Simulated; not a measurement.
For rock-salt MgSe, rVV10 (plane waves, PAW) gives:

* **lattice parameter a**: 5.532 Å
* **enthalpy of formation**: -1.243 eV/atom

**Question.** What does r²SCAN (PAW) give for the same quantities?

**Answer.** 
- lattice constant a: 5.472 Å (shrinks by 1.1 %)
- formation enthalpy: -1.462 eV/atom (moves by -0.219 eV/atom)

For comparison: lattice constant a 5.46 Å (measured, room temperature, not corrected to a static lattice; as tabulated in Lucero et al. (2012), arXiv:1111.4515); formation enthalpy -1.52 eV/atom (measured, 298 K, not corrected to a static lattice; as tabulated in Zhang et al. (2018), doi:10.1038/s41524-018-0065-z).

Changes are worked out from the printed values.

Unless a cell is named, each level is at its own relaxed cell (rVV10 21.16, r²SCAN 20.48 Å³/atom).

The program's density-functional and Hartree–Fock values are scalar-relativistic unless marked +SOC, with PAW data made under PBE.
